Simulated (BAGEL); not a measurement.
**ROHF/6-31G(d) (density fitting with qzvpp-jkfit, spherical functions) run of NH (imidogen)**

Aim: the vertical ionisation energy of NH (imidogen) at ROHF/6-31G* (density fitting with qzvpp-jkfit, spherical functions), from 2 runs. 

The calculation is run with BAGEL 1.2.2.

6 further runs of the same task are left out: 6 set aside as unsound or not needed.

**What is known from experiment.**

Q: What is the bond length?
A: The isotope-independent Born–Oppenheimer equilibrium distance is 103.606721 ± 0.000013 pm, derived from a Dunham analysis of rotational and ro-vibrational data for NH, ¹⁵NH, ND and ¹⁵ND [1].

Q: What are the rotational constants of ¹⁵ND?
A: Millimetre and submillimetre-wave spectroscopy of a discharge in ¹⁵N₂, D₂ and argon, in a cell cooled by liquid nitrogen, gives B₀ = 261083.4809 ± 0.0096 MHz and B₁ = 253597.797 ± 0.024 MHz, with 1σ statistical errors [1]. Zero-point motion places B₀ about 1.4 % below the equilibrium constant, as half the step from B₀ to B₁ shows.

Q: How large is the spin-spin splitting?
A: For ¹⁵ND in v = 0, the same spectra give the electron spin-spin parameter λ₀ = 27544.852 ± 0.022 MHz [1]; the zero-field splitting D is 2λ.

Q: What are the hyperfine constants?
A: In v = 0 of ¹⁵ND, the Fermi contact constants b_F are −26.519 ± 0.020 MHz for ¹⁵N and −10.062 ± 0.021 MHz for D, and the dipolar constants c are 95.154 ± 0.056 MHz and 14.236 ± 0.078 MHz [1]. The deuterium quadrupole coupling eQq is 0.271 ± 0.093 MHz [1], so its 1σ error is about a third of the value.

Q: Where does NH emit?
A: A peak at 336.0 nm in the optical emission of an Ar/H₂/N₂ hollow cathode discharge is attributed, with reference to earlier work, to the A ³Π–X ³Σ⁻ band [2]. It is the position of an emission band, not a vertical excitation energy.

Sources

[1] "The rotational spectrum of $^{15}$ND. Isotopic-independent Dunham-type analysis of the imidogen radical" (2018, arXiv:1811.02370)
[2] "Generation of Ammonia in a Pulsed Hollow Cathode Discharge Operated in an Ar/H2/N2 Gas Mixture Detected by Fourier Transform Infrared" (2024, doi:10.1021/acssuschemeng.4c08054)

The runs below aren't set against these values.

**1. The system as given**

The species is NH (2 atoms), meant as a triplet with charge 0. SMILES: `[NH]`. The bond length is the measured one.

Bond lengths: N1–H2 1.036 Å.

**2. The energy at ROHF/6-31G(d) (density fitting with qzvpp-jkfit, spherical functions)**

Contents of input.json:

```json
{ "bagel" : [

{
  "title" : "molecule",
  "basis" : "6-31gs.json",
  "df_basis" : "qzvpp-jkfit",
  "angstrom" : true,
  "geometry" : [
    { "atom" : "N", "xyz" : [    0.000000,    0.000000,    0.000000 ] },
    { "atom" : "H", "xyz" : [    0.000000,    0.000000,    1.036210 ] }
  ]
},
{
  "title" : "rohf",
  "nopen" : 2
},
{
  "title" : "print",
  "file" : "orbitals.molden",
  "orbitals" : true
}

]}
```

The basis set 6-31G* is read from a file made from the Basis Set Exchange's data (not shown).

On the command line:

```
$ BAGEL_NUM_THREADS=1 BAGEL input.json > input.out
```

The program printed:

```text
* using 1 threads per process

  ===============================================================
  ===============================================================

  *** Geometry ***

  { "atom" : "N", "xyz" : [      0.000000,      0.000000,      0.000000 ] },
  { "atom" : "H", "xyz" : [      0.000000,      0.000000,      1.958153 ] },

  Number of auxiliary basis functions:       95

  Since a DF basis is specified, we compute 2- and 3-index integrals:
    o Being stored without compression. Storage requirement is 0.000 GB

  Number of basis functions:       16
  Number of electrons      :        8

    * METHOD: MOLECULE                             0.01

  *** Open-shell HF ***

  === Nuclear Repulsion ===
     3.5747970727

      * DIIS with orbital gradients will be used.

  === ROHF iteration (6-31gs.json) ===
      0        -54.93504064          0.04900003           0.00
      1        -54.95037340          0.00727468           0.00
      2        -54.95128923          0.00347153           0.00
      3        -54.95139316          0.00096377           0.00
      4        -54.95140628          0.00018082           0.00
      5        -54.95139742          0.00002120           0.00
      6        -54.95139708          0.00000242           0.00
      7        -54.95139725          0.00000035           0.00
      8        -54.95139727          0.00000004           0.00
      9        -54.95139727          0.00000000           0.00
    * SCF iteration converged.

    * S^2 (ROHF) is 2.0000

    * Permanent dipole moment:
           (   -0.000000,    -0.000000,    -0.683171) a.u.

    * METHOD: ROHF                                 0.02

    * METHOD: PRINT                                0.00

  ===============================================================
```

Run time: 0.18 s. Hardware: 1 thread of Arm Neoverse V2, shared host.

**3. The doublet cation**

Contents of input.json:

```json
{ "bagel": [

{
  "title": "molecule",
  "basis": "6-31gs.json",
  "df_basis": "qzvpp-jkfit",
  "angstrom": true,
  "geometry": [
    { "atom": "N", "xyz": [       0.000000,       0.000000,       0.000000 ] },
    { "atom": "H", "xyz": [       0.000000,       0.000000,       1.036210 ] }
  ]
},

{ "title": "rohf", "charge": 1, "nopen": 1 },

{ "title": "print", "file": "orbitals.molden", "orbitals": true }

]}
```

The basis set 6-31G* is read from a file made from the Basis Set Exchange's data (not shown).

On the command line:

```
$ BAGEL_NUM_THREADS=1 BAGEL input.json > input.out
```

The program printed:

```text
* using 1 threads per process

  ===============================================================
  ===============================================================

  *** Geometry ***

  { "atom" : "N", "xyz" : [      0.000000,      0.000000,      0.000000 ] },
  { "atom" : "H", "xyz" : [      0.000000,      0.000000,      1.958153 ] },

  Number of auxiliary basis functions:       95

  Since a DF basis is specified, we compute 2- and 3-index integrals:
    o Being stored without compression. Storage requirement is 0.000 GB

  Number of basis functions:       16
  Number of electrons      :        8

    * METHOD: MOLECULE                             0.01

  *** Open-shell HF ***

  === Nuclear Repulsion ===
     3.5747970727

      * DIIS with orbital gradients will be used.

  === ROHF iteration (6-31gs.json) ===
      0        -54.43543434          0.06910849           0.00
      1        -54.48031752          0.01286799           0.00
      2        -54.48202188          0.00244745           0.00
      3        -54.48212964          0.00072563           0.00
      4        -54.48213762          0.00007413           0.00
      5        -54.48213628          0.00001530           0.00
      6        -54.48213617          0.00000122           0.00
      7        -54.48213618          0.00000022           0.00
      8        -54.48213618          0.00000003           0.00
      9        -54.48213618          0.00000000           0.00
    * SCF iteration converged.

    * S^2 (ROHF) is 0.7500

    * Permanent dipole moment:
           (   -0.000000,    -0.000000,    -0.748546) a.u.

    * METHOD: ROHF                                 0.02

    * METHOD: PRINT                                0.00

  ===============================================================
```

Wall time 0.18 s (1 thread of Arm Neoverse V2, shared host).

**4. What came out**

At ROHF/6-31G* (density fitting with qzvpp-jkfit, spherical functions):

| quantity | value |
| --- | --- |
| triplet NH: total energy | -54.95140 Eh |
| triplet NH: dipole moment | 1.74 D |
| triplet NH: ⟨S²⟩ | 2.000 |
| doublet cation: total energy | -54.48214 Eh |
| doublet cation: ⟨S²⟩ | 0.750 |
| vertical ionisation energy (to the doublet cation) | 12.769 eV |

**Reading.** The vertical ionisation energy comes to 12.77 eV (1232 kJ/mol).
